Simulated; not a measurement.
# H₂ClO (doublet): one geometry, many settings at distance O1–H3 along a hydrogen transfer = 0.892 Å

Aim: run H₂ClO (doublet) at one geometry under a spread of methods and options, and see what each costs and gives.

Program: an electronic-structure code, Gaussian basis. Level of theory: the settings change from run to run. These are calculated values, not measurements.

11 further runs of the same task are left out: 3 for a known fault of the program, 1 for a mislabelled method, 7 that didn't finish.

### 1 The system

The geometry derives from fragments relaxed apart (PBE0/def2-TZVP) and kept rigid, so it is no stationary point. A hydrogen atom is moved between rigid fragments.

4 atoms, charge 0, spin multiplicity 2.

Atoms are counted from 1 here; the program's logs count them from 0.

Bond lengths: O1–H2 0.960 Å, O1–H3 0.892 Å. Angles: H2–O1–H3 105.1°.

### 2 BCCD on ROHF/STO-3G

Input file in.yaml:

```yaml
crystal:
  periodic: [false, false, false]
  atoms:
    - {symbol: O, position_ang: [-0.893423, -0.231644, 0.000000]}
    - {symbol: H, position_ang: [-1.142732, 0.694932, 0.000000]}
    - {symbol: H, position_ang: [-0.001423, -0.231644, 0.000000]}
    - {symbol: Cl, position_ang: [2.037577, -0.231644, 0.000000]}
basis:
  gaussian: {orbitals: STO-3G}
magnetization: {spin_polarized: false, initial_magnetization: 1}
correlation: {method: bccd, electrons: outside_noble_gas}
```

Launch:

```
$ dft run in.yaml --threads 1 --pin off --events-out ev --progress --plain --max-ram 2393MiB
```

Log, shortened:

```text
Functional definition: HF
  name "HF"
  cite "Fock, Z. Phys. 61, 126 (1930) doi:10.1007/BF01340294"
  parent pbe
[...]
183 factors; integrals over basis functions are off by at most 1.3e-5 eV
[...]
mean field -14408.05113256 eV, -529.4861129937 hartree, gradient 9.3e-7 eV, S^2 0.750000; 13 other end points of the search recorded, 0 dependent functions left out
[...]
determinant -14408.05113256 eV, -529.4861129937 hartree, with singles and doubles -14409.26468173 eV, -529.5307101034 hartree
determinant -14408.05095107 eV, -529.4861063240 hartree, with singles and doubles -14409.27282590 eV, -529.5310093961 hartree
determinant -14408.00929612 eV, -529.4845755331 hartree, with singles and doubles -14409.27200114 eV, -529.5309790865 hartree
determinant -14404.77269490 eV, -529.3656326318 hartree, with singles and doubles -14406.57296204 eV, -529.4317912292 hartree
determinant -14408.05113256 eV, -529.4861129937 hartree, with singles and doubles -14409.26462957 eV, -529.5307081862 hartree
determinant -14408.05095107 eV, -529.4861063240 hartree, with singles and doubles -14409.29242218 eV, -529.5317295460 hartree
determinant -14408.00929612 eV, -529.4845755331 hartree, with singles and doubles -14409.25253022 eV, -529.5302635433 hartree
6 core orbitals not correlated: weight in the atoms' cores, before any rotation towards them, 1.000 or more for the frozen orbitals, at most 0.000 for the correlated occupied ones
reference -14408.05095107 eV, -529.4861063240 hartree; 8, 7 occupied and 2, 3 virtual orbitals, 183 factors
second order -0.88736710 eV of doubles, -0.00066771 eV of singles
cycle   1  -1.25745818 eV  change   -1.6e-2 eV  update   2.8e-2
[...]
cycle  19  -1.24091495 eV  change   -1.9e-6 eV  update   4.1e-6
Total energy: -14409.29186602 eV, -529.5317091073 hartree
```

Run time: 0.78 s. Hardware: 1 thread of Arm Neoverse V2, shared host.

From the report: correlation -1.2409 eV; largest double amplitude 0.06.

### 3 MP2 on UHF/6-31++G**

Edit in.yaml of step 2 so:

```diff
@@ -8,4 +8,4 @@
 basis:
-  gaussian: {orbitals: STO-3G}
-magnetization: {spin_polarized: false, initial_magnetization: 1}
-correlation: {method: bccd, electrons: outside_noble_gas}
+  gaussian: {orbitals: "6-31++G**", fitting: {mean_field: def2-universal-jkfit}}
+magnetization: {spin_polarized: true, initial_magnetization: 1}
+correlation: {method: mp2, electrons: outside_noble_gas}
```

Launched as before.

Log, shortened:

```text
Functional definition: HF
  name "HF"
  cite "Fock, Z. Phys. 61, 126 (1930) doi:10.1007/BF01340294"
  parent pbe
[...]
241 factors; integrals over basis functions are off by at most 1.2e-1 eV
[...]
mean field -14570.78093872 eV, -535.4663230678 hartree, gradient 1.4e-6 eV, S^2 0.755526; 10 other end points of the search recorded, 0 dependent functions left out
6 core orbitals not correlated: weight in the atoms' cores, before any rotation towards them, 1.000 or more for the frozen orbitals, at most 0.000 for the correlated occupied ones
reference -14570.78093872 eV, -535.4663230678 hartree; 8, 7 occupied and 40, 41 virtual orbitals, 241 factors
second order -8.42966060 eV of doubles, -0.00000000 eV of singles
Total energy: -14579.21059931 eV, -535.7761073809 hartree
```

It took 1.4 s on 1 thread of Arm Neoverse V2, shared host.

From the report: ⟨S²⟩ of the determinant 0.756 (pure doublet: 0.75).

### 4 HF/6-31G

Edit in.yaml of step 3 so:

```diff
@@ -8,4 +8,5 @@
 basis:
-  gaussian: {orbitals: "6-31++G**", fitting: {mean_field: def2-universal-jkfit}}
+  gaussian: {orbitals: 6-31G}
 magnetization: {spin_polarized: true, initial_magnetization: 1}
-correlation: {method: mp2, electrons: outside_noble_gas}
+hamiltonian: {xc: hf}
+output: {forces: true, orbitals: {seedname: orbitals}}
```

The command is unchanged.

Log, shortened:

```text
Functional definition: HF
  name "HF"
  cite "Fock, Z. Phys. 61, 126 (1930) doi:10.1007/BF01340294"
  parent pbe
[...]
279 factors; integrals over basis functions are off by at most 3.5e-4 eV
[...]
mean field -14569.29939919 eV, -535.4118774944 hartree, gradient 5.8e-6 eV, S^2 0.750797; 3 other end points of the search recorded, 0 dependent functions left out
[...]
reference -14569.29939919 eV, -535.4118774944 hartree; 14, 13 occupied and 12, 13 virtual orbitals, 279 factors
Total energy: -14569.29939919 eV, -535.4118774944 hartree
Atom 0 at    -0.893423    -0.231644     0.000000 Å, force    -3.985474     1.320883     0.000000 eV/Å
Atom 1 at    -1.142732     0.694932     0.000000 Å, force    -0.645312    -0.522090     0.000000 eV/Å
Atom 2 at    -0.001423    -0.231644     0.000000 Å, force     3.383834    -0.791159    -0.000000 eV/Å
Atom 3 at     2.037577    -0.231644     0.000000 Å, force     1.246952    -0.007634    -0.000000 eV/Å
Dipole moment:     0.379981     0.426233    -0.000000 e Å
```

It took 0.33 s on 1 thread of Arm Neoverse V2, shared host.

From the report: ⟨S²⟩ of the determinant 0.751 (pure doublet: 0.75).

### 5 BCCD(T)/cc-pVDZ

Edit in.yaml of step 4 so:

```diff
@@ -8,5 +8,6 @@
 basis:
-  gaussian: {orbitals: 6-31G}
-magnetization: {spin_polarized: true, initial_magnetization: 1}
-hamiltonian: {xc: hf}
-output: {forces: true, orbitals: {seedname: orbitals}}
+  gaussian: {orbitals: cc-pVDZ}
+magnetization: {spin_polarized: false, initial_magnetization: 1}
+hamiltonian: {xc: {name: PBE}}
+correlation: {method: bccd_t, electrons: outside_noble_gas}
+output: {forces: true}
```

Same command.

Log, shortened:

```text
Functional definition: PBE
  name "PBE"
  cite "Perdew, Burke & Ernzerhof, Phys. Rev. Lett. 77, 3865 (1996) doi:10.1103/PhysRevLett.77.3865"
  parent pbe
[...]
409 factors; integrals over basis functions are off by at most 1.6e-3 eV
[...]
mean field -14593.07712509 eV, -536.2856928041 hartree, gradient 2.6e-6 eV, S^2 0.750000; 11 other end points of the search recorded, 0 dependent functions left out
[...]
6 core orbitals not correlated: weight in the atoms' cores, before any rotation towards them, 1.000 or more for the frozen orbitals, at most 0.000 for the correlated occupied ones
reference -14569.63790274 eV, -535.4243172706 hartree; 8, 7 occupied and 28, 29 virtual orbitals, 409 factors
second order -9.46503482 eV of doubles, -0.79127105 eV of singles
cycle   1  -10.12145398 eV  change    -1.3e0 eV  update   7.4e-2
[...]
cycle  21  -10.77137976 eV  change    6.0e-9 eV  update   8.9e-9
perturbative correction -0.12591973 eV, -0.0046274646 hartree
WARN: these amplitudes may be one of several solutions (largest doubles amplitude 0.05, level shift 6.10 eV)
[...]
Total energy: -14580.53520223 eV, -535.8247856404 hartree
Atom 0 at    -0.893423    -0.231644     0.000000 Å, force    -5.267012    -0.328995    -0.000000 eV/Å
Atom 1 at    -1.142732     0.694932     0.000000 Å, force     0.031971     0.234986     0.000000 eV/Å
Atom 2 at    -0.001423    -0.231644     0.000000 Å, force     4.344555     0.091875     0.000000 eV/Å
Atom 3 at     2.037577    -0.231644     0.000000 Å, force     0.890486     0.002134    -0.000000 eV/Å
Dipole moment:     0.310447     0.312056     0.000000 e Å
```

It took 15 s on 1 thread of Arm Neoverse V2, shared host.

From the report: correlation -10.8973 eV; largest double amplitude 0.05. The report flags that the cluster equations may have other roots.

### 6 All runs side by side

Where basis and cores are those of an earlier UCCSDT(Q)/cc-pVDZ run (-14580.6462 eV), and the state is the same kind, the miss against it is given. † marks a result that the program doubts.

```csv
level,correlated,functions,energy (eV),from UCCSDT(Q) (meV),time
BCCD on ROHF/STO-3G,outside noble gas,16,-14409.2919,,0.78 s
MP2 on UHF/6-31++G**,outside noble gas,54,-14579.2106,,1.4 s
HF/6-31G,,26,-14569.2994,,0.33 s
BCCD(T)/cc-pVDZ (on PBE orbitals) †,outside noble gas,42,-14580.5352,111.0,15 s
```

### 7 Results

| quantity | value |
| --- | --- |
| runs | 4 |
| quickest | HF/6-31G, 0.33 s |
| slowest | BCCD(T)/cc-pVDZ (on PBE orbitals) †, 15 s |

In words: Total energies in different bases, with other cores or another treatment of relativity can't be set against each other. BCCD(T)/cc-pVDZ (on PBE orbitals) † took 46 times as long as HF/6-31G; the jobs differ in more than the method. Cores frozen from Kohn-Sham orbitals shift the total energy.
